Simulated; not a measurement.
According to DFT-LDA with PAW potentials, Bi in the A7 (α-As type) structure (R-3m) relaxes to a = 4.493 Å, c = 11.498 Å.

Electronic character: no gap, with almost no states at the Fermi level (zero-gap or semimetallic).

Measured, for comparison: V (Å³/atom) 35.13 [static lattice; 0 K; as given in K. Lejaeghere, V. Van Speybroeck, G. Van Oost et al., Critical reviews in solid state and materials sciences (2013), arXiv:1204.2733] against 33.50. The calculation is for a static lattice.

The cell was relaxed with LDA under the symmetry of its start. Axis ratios of metals converge slowly with the k-mesh, so a and c are less sure than the volume. Spin–orbit coupling is left out wherever it is not named.

Potentials: the later of the program's two PAW sets.
